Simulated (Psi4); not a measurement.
**C2H3F3 (SMILES CC(F)(F)F) at wB97M-V/cc-pVDZ**

What is the energy change on altering one bond length of C2H3F3 at wB97M-V/cc-pVDZ? 

The results are computed with Psi4 1.11.

2 further runs of the same task are left out: 2 set aside as unsound or not needed.

**Measured values to compare with.**

NIST CCCBDB quotes, for the gas: dipole moment 2.32 D.

The runs below are set against these values where they give the same quantity.

## 1. The structure to begin with

C2H3F3 has 8 atoms, charge 0, and is taken as a singlet. SMILES: `CC(F)(F)F`. Geometry: relaxed at PBE0-D4/def2-TZVP.

Bond lengths: C1–C2 1.497 Å, C2–F3 1.341 Å, C2–F4 1.341 Å, C2–F5 1.341 Å, C1–H6 1.089 Å, C1–H7 1.089 Å, C1–H8 1.089 Å. Some angles: C1–C2–F3 111.8°, C1–C2–F4 111.8°, C1–C2–F5 111.8°, F3–C2–F4 107.1°, F3–C2–F5 107.1°, F4–C2–F5 107.1°, C2–C1–H6 109.3°, C2–C1–H7 109.3°, C2–C1–H8 109.3°, H6–C1–H7 109.7°.

## 2. The energy at wB97M-V/cc-pVDZ

run.py

```python
import psi4

psi4.set_memory('1600 MB')
psi4.set_num_threads(1)
psi4.set_output_file('c2h3f3.out', False)

molecule = psi4.geometry("""
C     -1.16293746    -0.26739625     0.89100587
C      1.05371129     0.20768090    -0.80067696
F      3.19892838    -0.72187538     0.17744528
F      0.74681976    -0.86587251    -3.07590721
F      1.42523144     2.68397801    -1.19033849
H     -0.83450306     0.63457003     2.71156802
H     -1.39461788    -2.29526135     1.15500061
H     -2.85839974     0.51608420     0.02645617
units au
symmetry c1
""")

psi4.set_options({
    'basis': 'cc-pVDZ',
    'puream': True,
    'e_convergence': 1e-09,
    'd_convergence': 1e-08,
    'scf_type': 'pk',
    'dft_radial_points': 99,
    'dft_spherical_points': 590,
})

e, wfn = psi4.energy("WB97M-V", return_wfn=True)
print('E =', round(e, 9))
```

Launch:

```bash
python run.py
```

c2h3f3.out:

```text
[...]
  Running in c1 symmetry.
[...]
  Nuclear repulsion =  202.116393240640150
[...]
  Multiplicity = 1
[...]
  Nalpha       = 21
  Nbeta        = 21
[...]
    Number of basis functions: 85
[...]
   @RKS iter   1:  -377.33020142472350   -3.33799e-01   6.93348e-03 DIIS/ADIIS
[...]
   @RKS iter  11:  -377.47366262427875   -1.25056e-12   4.22579e-09 DIIS
[...]
    Orbital Energies [Eh]
    ---------------------
    Doubly Occupied:
       1A    -24.939406     2A    -24.939382     3A    -24.939359
       4A    -10.593534     5A    -10.379190     6A     -1.441255
       7A     -1.350589     8A     -1.350540     9A     -0.910789
      10A     -0.783825    11A     -0.697406    12A     -0.697393
      13A     -0.655587    14A     -0.571244    15A     -0.571243
      16A     -0.544582    17A     -0.544565    18A     -0.505412
      19A     -0.505396    20A     -0.504728    21A     -0.477789
[...]
  @RKS Final Energy:  -377.47366262427875
   => Energetics <=
    Nuclear Repulsion Energy =            202.1163932406401500
    One-Electron Energy =                -923.6657566206338288
    Two-Electron Energy =                 375.4221671656770241
    DFT Exchange-Correlation Energy =     -31.5166622373760816
    Empirical Dispersion Energy =           0.0000000000000000
    VV10 Nonlocal Energy =                  0.1701958274139565
    Total Energy =                       -377.4736626242787452
[...]
 Multipole Moments:
 ------------------------------------------------------------------------------------
     Multipole            Electronic (a.u.)      Nuclear  (a.u.)        Total (a.u.)
 ------------------------------------------------------------------------------------
 L = 1.  Multiply by 2.5417464519 to convert [e a0] to [Debye]
 Dipole X            :          4.5361942           -5.1944266           -0.6582323
 Dipole Y            :          0.9721373           -1.1129572           -0.1408199
 Dipole Z            :         -3.4618486            3.9643358            0.5024871
 Magnitude           :                                                    0.8399961
[...]
```

The script printed:

```text
E = -377.473662624
```

Wall time 92 s (1 thread of Intel Xeon 6975P-C (Granite Rapids), shared host); peak memory 0.98 GiB.

## 3. The distorted shape, same level

c2h3f3_ase.py

```python
import numpy as np
from ase.calculators.psi4 import Psi4
from ase import Atoms

a = Atoms(['C', 'C', 'F', 'F', 'F', 'H', 'H', 'H'], positions=[
    [-1.201938, -0.267208, 0.919129],
    [0.557600, 0.109900, -0.423700],
    [1.692800, -0.382000, 0.093900],
    [0.395200, -0.458200, -1.627700],
    [0.754200, 1.420300, -0.629900],
    [-1.028138, 0.210092, 1.882529],
    [-1.324538, -1.340308, 1.058829],
    [-2.099138, 0.147392, 0.461629],
])
calc = Psi4(atoms=a, method='wb97m-v', basis='cc-pVDZ', memory='1600MB', num_threads=1, charge=0, multiplicity=1, label='calc')
calc.psi4.set_options({'puream': True, 'e_convergence': 1e-09, 'd_convergence': 1e-08, 'scf_type': 'pk', 'dft_radial_points': 99, 'dft_spherical_points': 590})
a.calc = calc

print(f'energy: {a.get_potential_energy():.6f} eV')
```

Launch:

```bash
python c2h3f3_ase.py
```

calc.dat:

```text
[...]
  Running in c1 symmetry.
[...]
  Nuclear repulsion =  185.865489076026563
[...]
  Multiplicity = 1
[...]
  Nalpha       = 21
  Nbeta        = 21
[...]
    Number of basis functions: 85
[...]
   @RKS iter   1:  -377.12575374133723   -7.31836e-01   8.12794e-03 ADIIS/DIIS
[...]
   @RKS iter  12:  -377.36520493587687    2.27374e-13   1.79226e-09 DIIS
[...]
    Orbital Energies [Eh]
    ---------------------
    Doubly Occupied:
       1A    -24.951397     2A    -24.951368     3A    -24.951345
       4A    -10.618266     5A    -10.410613     6A     -1.445528
       7A     -1.356732     8A     -1.356681     9A     -0.827224
      10A     -0.802132    11A     -0.695754    12A     -0.695739
      13A     -0.656451    14A     -0.572040    15A     -0.572038
      16A     -0.534536    17A     -0.534516    18A     -0.519181
      19A     -0.519165    20A     -0.511890    21A     -0.388376
[...]
  @RKS Final Energy:  -377.36520493587687
   => Energetics <=
    Nuclear Repulsion Energy =            185.8654890760265630
    One-Electron Energy =                -891.1055971597900225
    Two-Electron Energy =                 359.0609054031376672
    DFT Exchange-Correlation Energy =     -31.3579920102121719
    Empirical Dispersion Energy =           0.0000000000000000
    VV10 Nonlocal Energy =                  0.1719897549611731
    Total Energy =                       -377.3652049358768750
[...]
 Multipole Moments:
 ------------------------------------------------------------------------------------
     Multipole            Electronic (a.u.)      Nuclear  (a.u.)        Total (a.u.)
 ------------------------------------------------------------------------------------
 L = 1.  Multiply by 2.5417464519 to convert [e a0] to [Debye]
 Dipole X            :          6.2202724           -6.8458626           -0.6255902
 Dipole Y            :          1.3330771           -1.4668963           -0.1338193
 Dipole Z            :         -4.7470893            5.2246644            0.4775751
 Magnitude           :                                                    0.7983412
[...]
```

The script printed:

```text
energy: -10268.630264 eV
```

Run time: 99 s. Hardware: 1 thread of Intel Xeon 6975P-C (Granite Rapids), shared host; peak memory 1.2 GiB.

## 4. Outcome

At wB97M-V/cc-pVDZ:

| quantity | value |
| --- | --- |
| first shape: total energy | -377.47366 Eh |
| first shape: dipole moment | 2.14 D |
| first shape: HOMO energy | -13.00 eV |
| first shape: LUMO energy | 3.87 eV |
| first shape: HOMO–LUMO gap | 16.87 eV |
| distorted shape: total energy | -377.36520 Eh |
| distorted shape: dipole moment | 2.03 D |
| distorted shape: HOMO energy | -10.57 eV |
| distorted shape: LUMO energy | 0.96 eV |
| distorted shape: HOMO–LUMO gap | 11.53 eV |
| energy change with the C1–C2 bond stretched from 1.497 to 2.245 Å | 2.951 eV |

With the C1–C2 bond stretched from 1.497 to 2.245 Å the energy rises by 2.95 eV (68 kcal/mol). The first shape isn't relaxed at this level, so the change isn't measured from a minimum. The measured dipole moment is 2.32 D (NIST CCCBDB); the computed value is 0.18 D (8 %) too low.
